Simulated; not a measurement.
**AlH₃ (triplet): inputs that go wrong at scale of all distances = 1.510**

2 inputs are run for AlH₃ (triplet) as typed; the log has to tell whether the result can be used and what must change.

Computed with an electronic-structure code, Gaussian basis. Level: the settings change from run to run.

19 further runs of the same task are left out: 14 that didn't finish, 5 set aside as unsound or not needed.

## Step 1: The system

The geometry derives from a PBE0/def2-TZVP stationary point (not a proven minimum). All distances are scaled together.

4 atoms, charge 0, spin multiplicity 3.

Atoms are counted from 1 here; the program's logs count them from 0.

No contacts short enough for the rule that draws bonds.

## Step 2: Attempt 1

in.yaml

```yaml
crystal:
  periodic: [false, false, false]
  atoms:
    - {symbol: Al, position_ang: [0.000000, 0.112363, -0.144406]}
    - {symbol: H, position_ang: [0.000000, -2.072338, -1.138513]}
    - {symbol: H, position_ang: [0.635182, -0.467758, 2.502056]}
    - {symbol: H, position_ang: [-0.635182, -0.467758, 2.502056]}
basis:
  gaussian: {orbitals: STO-3G}
magnetization: {spin_polarized: false, initial_magnetization: 2}
correlation: {method: ccsd_t, frozen_orbitals: {Al: 0}}
scf: {lower_state_search: off}
output: {forces: true}
```

Started as:

```
$ dft run in.yaml --threads 1 --pin off --events-out ev --progress --plain --max-ram 2393MiB
```

The log of the run:

```text
Functional definition: HF
  name "HF"
  cite "Fock, Z. Phys. 61, 126 (1930) doi:10.1007/BF01340294"
  parent pbe
  exchange = exact_x
  correlation = 0
these checks for a lower state are left out or cut short: starts, cluster_reference, orbital_swaps, neighbouring_geometries, increment
Error: "frozen_orbitals" has no count for H
```

It took 0.03 s on 1 thread of Arm Neoverse V1, shared host.

What is wrong: The run was refused. The frozen-orbital counts are incomplete or too large. Fix: leave frozen_orbitals out, or give each element a count that its core has.

## Step 3: Attempt 2

in.yaml

```yaml
crystal:
  periodic: [false, false, false]
  atoms:
    - {symbol: Al, position_ang: [0.000000, 0.112363, -0.144406]}
    - {symbol: H, position_ang: [0.000000, -2.072338, -1.138513]}
    - {symbol: H, position_ang: [0.635182, -0.467758, 2.502056]}
    - {symbol: H, position_ang: [-0.635182, -0.467758, 2.502056]}
basis:
  gaussian: {orbitals: "6-31G*"}
magnetization: {spin_polarized: false, initial_magnetization: 2}
correlation: {active_space: {ras: {orbitals: [2, 2, 16], electrons: 3, max_holes: 2, max_particles: 2}, fixed_orbitals: true}}
scf: {lower_state_search: off}
```

The command is unchanged.

The log of the run:

```text
Functional definition: HF
  name "HF"
  cite "Fock, Z. Phys. 61, 126 (1930) doi:10.1007/BF01340294"
  parent pbe
  exchange = exact_x
  correlation = 0
these checks for a lower state are left out or cut short: stability, starts, cluster_reference, orbital_swaps, neighbouring_geometries, increment
261 factors; integrals over basis functions are off by at most 7.8e-4 eV
mean field evaluation 1: about -6622.1100 eV, gradient 4.8e0 eV
mean field evaluation 2: about -6622.1106 eV, gradient 4.8e0 eV
mean field evaluation 4: about -6622.9525 eV, gradient 1.9e0 eV
mean field evaluation 8: about -6623.1076 eV, gradient 9.5e-4 eV
mean field -6623.10757929 eV, -243.3947142352 hartree, gradient 2.2e-6 eV, S^2 2.000000; 0 other end points of the search recorded, 0 dependent functions left out
reference -6623.10757929 eV, -243.3947142352 hartree; 9, 7 occupied and 16, 18 virtual orbitals, 261 factors
Error: 3 electrons in 20 orbitals form no window around the highest filled level of the reference
```

It took 0.09 s on 1 thread of Arm Neoverse V1, shared host.

Diagnosis: The run stopped with an error. The electron count of the restricted space is wrong. To mend it, count the correlated electrons again.

## Step 4: How the runs ended

```
attempt                   level                ended                                                  cause    time
      1  CCSD(T) on ROHF/STO-3G              refused  the frozen-orbital counts are incomplete or too large  0.03 s
      2             CISD/6-31G*  stopped by an error    the electron count of the restricted space is wrong  0.09 s
```

1 refused, 1 stopped by an error.
